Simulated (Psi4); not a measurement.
# HF/3-21G run of C4H8 (isobutene)

What is the energy change on altering one bond length of C4H8 (isobutene) at HF/3-21G? 

The calculation is run with Psi4 1.11.

**What was measured.**

NIST CCCBDB quotes, for the gas: dipole moment 0.5 D.

The runs below are set against these values where they give the same quantity.

### 1 The molecule

C4H8 has 12 atoms, charge 0, and is taken as a singlet. As SMILES, `C=C(C)C`. The shape is that of a PBE0-D4/def2-TZVP optimisation.

Bond lengths: C1–C2 1.329 Å, C2–C3 1.496 Å, C2–C4 1.496 Å, C1–H5 1.085 Å, C1–H6 1.085 Å, C3–H7 1.095 Å, C3–H8 1.091 Å, C3–H9 1.095 Å, C4–H10 1.095 Å, C4–H11 1.091 Å, C4–H12 1.095 Å. Some angles: C1–C2–C3 122.2°, C1–C2–C4 122.2°, C3–C2–C4 115.7°, C2–C1–H5 121.4°, C2–C1–H6 121.4°, C2–C3–H7 110.8°, C2–C3–H8 111.8°, C2–C3–H9 110.8°, C2–C4–H10 110.8°, C2–C4–H11 111.8°.

### 2 Energy and gradient at HF/3-21G

job.in reads:

```
memory 2200 mb

molecule molecule1 {
  C     -0.574120     1.411480    -0.250890
  C     -0.080110     0.196690    -0.034980
  C      0.052960    -0.375770     1.340390
  C      0.379100    -0.686080    -1.151630
  H     -0.665480     1.815140    -1.253360
  H     -0.904100     2.041770     0.567700
  H     -0.516670    -1.306910     1.430310
  H     -0.299190     0.318290     2.104310
  H      1.096630    -0.627710     1.556930
  H     -0.178340    -1.628870    -1.155760
  H      0.254300    -0.208180    -2.123920
  H      1.435040    -0.949860    -1.029100
  symmetry c1
}

set globals {
  puream        true
  e_convergence 1e-09
  d_convergence 1e-08
  scf_type      pk
}

e_tot, wfn = gradient('scf/3-21G', return_wfn=True)
oeprop(wfn, 'QUADRUPOLE', 'LOWDIN_CHARGES', 'MAYER_INDICES', title='SCF')
print_variables()
```

On the command line:

```sh
$ psi4 -n 1 job.in job.out
```

job.out:

```text
[...]
  Running in c1 symmetry.
[...]
  Nuclear repulsion =  120.176034512544092
[...]
  Multiplicity = 1
[...]
  Nalpha       = 16
  Nbeta        = 16
[...]
    Number of basis functions: 52
[...]
   @RHF iter   1:  -155.17079990934991   -7.82004e-01   6.41053e-03 DIIS/ADIIS
[...]
   @RHF iter  11:  -155.24614954570450   -1.02318e-12   2.89100e-09 DIIS
[...]
    Orbital Energies [Eh]
    ---------------------
    Doubly Occupied:
       1A    -11.181106     2A    -11.160150     3A    -11.159707
       4A    -11.151340     5A     -1.092959     6A     -0.943505
       7A     -0.927744     8A     -0.715886     9A     -0.622521
      10A     -0.612733    11A     -0.590701    12A     -0.533788
      13A     -0.518461    14A     -0.512721    15A     -0.475596
      16A     -0.344456
[...]
  @RHF Final Energy:  -155.24614954570450
   => Energetics <=
    Nuclear Repulsion Energy =            120.1760345125440921
    One-Electron Energy =                -445.7576217801271241
    Two-Electron Energy =                 170.3354377218785203
    Total Energy =                       -155.2461495457044975
[...]
  -Total Gradient:
     Atom            X                  Y                   Z
    ------   -----------------  -----------------  -----------------
       1       -0.002186972574     0.005596026358    -0.000983482924
       2        0.009082999617    -0.022460708827     0.003985631847
       3       -0.002275478430     0.008124906900    -0.014426238438
       4       -0.005606907194     0.011287826444     0.010978426580
       5       -0.000282007115     0.002103472840    -0.007923131293
       6       -0.002230884259     0.003937300005     0.006844280396
       7       -0.001939268765    -0.005198782701     0.000692483888
       8       -0.001914824144     0.003833817912     0.003832421403
       9        0.004951644210    -0.002303924563     0.001239660861
      10       -0.001866550565    -0.005277743766     0.000111919034
      11       -0.000757746891     0.002733961717    -0.005003469931
      12        0.005025996109    -0.002376152319     0.000651498577
[...]
 Multipole Moments:
 ------------------------------------------------------------------------------------
     Multipole            Electronic (a.u.)      Nuclear  (a.u.)        Total (a.u.)
 ------------------------------------------------------------------------------------
 L = 1.  Multiply by 2.5417464519 to convert [e a0] to [Debye]
 Dipole X            :         -0.4627695            0.5349890            0.0722195
 Dipole Y            :          1.1375450           -1.3155160           -0.1779710
 Dipole Z            :         -0.2022241            0.2338354            0.0316113
 Magnitude           :                                                    0.1946500
 L = 2.  Multiply by 1.3450342976 to convert [e a0^2] to [Debye ang]
 Quadrupole XX       :        -49.0891925           27.9771340          -21.1120585
 Quadrupole XY       :         37.9816651          -38.6952884           -0.7136233
[...]
```

It took 2.2 s on 1 thread of Intel Xeon Platinum 8488C (Sapphire Rapids), shared host; peak memory 0.19 GiB.

### 3 The distorted shape, same level

c4h8.xyz reads:

```xyz
12
C4H8
C     -0.711887     1.676319     0.084115
C     -0.217877     0.461529     0.300025
C     -0.084807    -0.110931     1.675395
C      0.379100    -0.686080    -1.151630
H     -0.803247     2.079979    -0.918355
H     -1.041867     2.306609     0.902705
H     -0.654437    -1.042071     1.765315
H     -0.436957     0.583129     2.439315
H      0.958863    -0.362871     1.891935
H     -0.178340    -1.628870    -1.155760
H      0.254300    -0.208180    -2.123920
H      1.435040    -0.949860    -1.029100
```

job.py reads:

```python
import psi4

psi4.set_memory('2200 MB')
psi4.set_num_threads(1)
psi4.set_output_file('c4h8.out', False)

with open('c4h8.xyz') as f:
    atoms = ''.join(f.readlines()[2:])
geom = psi4.geometry('0 1\n' + atoms + 'symmetry c1')

psi4.set_options({
    'basis': '3-21G',
    'puream': True,
    'e_convergence': 1e-09,
    'd_convergence': 1e-08,
    'scf_type': 'pk',
})

e, wfn = psi4.gradient("scf", molecule=geom, return_wfn=True)
psi4.oeprop(wfn, "WIBERG_LOWDIN_INDICES", "QUADRUPOLE", "MAYER_INDICES", title="SCF")
print('gradient / Eh bohr^-1')
print(e.np.round(6))
print(f'energy = {wfn.energy():.10f} Eh')
```

On the command line:

```sh
$ python job.py
```

c4h8.out, cut to the lines that bear on the results:

```text
[...]
  Running in c1 symmetry.
[...]
  Nuclear repulsion =  112.906156001231423
[...]
  Multiplicity = 1
[...]
  Nalpha       = 16
  Nbeta        = 16
[...]
    Number of basis functions: 52
[...]
   @RHF iter   1:  -155.12419897722486   -1.26889e+00   6.02777e-03 ADIIS/DIIS
[...]
   @RHF iter  12:  -155.19122099084353   -1.42109e-12   3.67446e-09 DIIS
[...]
    Orbital Energies [Eh]
    ---------------------
    Doubly Occupied:
       1A    -11.211113     2A    -11.190180     3A    -11.163644
       4A    -11.156457     5A     -1.062756     6A     -0.931616
       7A     -0.919636     8A     -0.710105     9A     -0.610872
      10A     -0.587508    11A     -0.570919    12A     -0.540078
      13A     -0.539671    14A     -0.511628    15A     -0.409087
      16A     -0.353287
[...]
  @RHF Final Energy:  -155.19122099084353
   => Energetics <=
    Nuclear Repulsion Energy =            112.9061560012314231
    One-Electron Energy =                -431.2576441589981187
    Two-Electron Energy =                 163.1602671669231768
    Total Energy =                       -155.1912209908435329
[...]
  -Total Gradient:
     Atom            X                  Y                   Z
    ------   -----------------  -----------------  -----------------
       1       -0.007304355079     0.014670288230     0.015529683468
       2       -0.015617973840     0.025491349456     0.061603243115
       3       -0.007303392746     0.018494111647    -0.005976271263
       4        0.016316890270    -0.030212997655    -0.045827132477
       5       -0.000030378997     0.001680465895    -0.008872069668
       6       -0.002554786554     0.005009638869     0.005246098119
       7       -0.002478638094    -0.005776084794     0.000263441236
       8       -0.001174850798     0.001872381207     0.004924520113
       9        0.005791345523    -0.002300614867     0.000918881211
      10        0.003111471019    -0.012289190069    -0.008256857381
      11        0.003556735191    -0.006277013907    -0.011654878895
      12        0.007687934106    -0.010362334012    -0.007898657579
[...]
```

On the terminal:

```text
gradient / Eh bohr^-1
[[-7.3040e-03  1.4670e-02  1.5530e-02]
 [-1.5618e-02  2.5491e-02  6.1603e-02]
 [-7.3030e-03  1.8494e-02 -5.9760e-03]
 [ 1.6317e-02 -3.0213e-02 -4.5827e-02]
 [-3.0000e-05  1.6800e-03 -8.8720e-03]
 [-2.5550e-03  5.0100e-03  5.2460e-03]
 [-2.4790e-03 -5.7760e-03  2.6300e-04]
 [-1.1750e-03  1.8720e-03  4.9250e-03]
 [ 5.7910e-03 -2.3010e-03  9.1900e-04]
 [ 3.1110e-03 -1.2289e-02 -8.2570e-03]
 [ 3.5570e-03 -6.2770e-03 -1.1655e-02]
 [ 7.6880e-03 -1.0362e-02 -7.8990e-03]]
energy = -155.1912209908 Eh
```

Wall time 2.1 s (1 thread of Intel Xeon Platinum 8488C (Sapphire Rapids), shared host); peak memory 0.19 GiB.

### 4 Outcome

At HF/3-21G:

| quantity | value |
| --- | --- |
| first shape: total energy | -155.24615 Eh |
| first shape: dipole moment | 0.49 D |
| first shape: HOMO energy | -9.37 eV |
| first shape: LUMO energy | 5.23 eV |
| first shape: HOMO–LUMO gap | 14.60 eV |
| first shape: largest force on an atom | 1.263 eV/Å |
| distorted shape: total energy | -155.19122 Eh |
| distorted shape: dipole moment | 0.51 D |
| distorted shape: HOMO energy | -9.61 eV |
| distorted shape: LUMO energy | 5.33 eV |
| distorted shape: HOMO–LUMO gap | 14.94 eV |
| distorted shape: largest force on an atom | 3.521 eV/Å |
| energy change with the C2–C4 bond stretched from 1.496 to 1.944 Å | 1.495 eV |

**Reading.** With the C2–C4 bond stretched from 1.496 to 1.944 Å the energy rises by 1.49 eV (144 kJ/mol). The first shape isn't relaxed at this level, so the change isn't measured from a minimum. The largest force (first shape) is 1.26 eV/Å: the shape isn't a stationary point for this species at this level. The measured dipole moment is 0.50 D (NIST CCCBDB); the computed value is within 0.01 D.
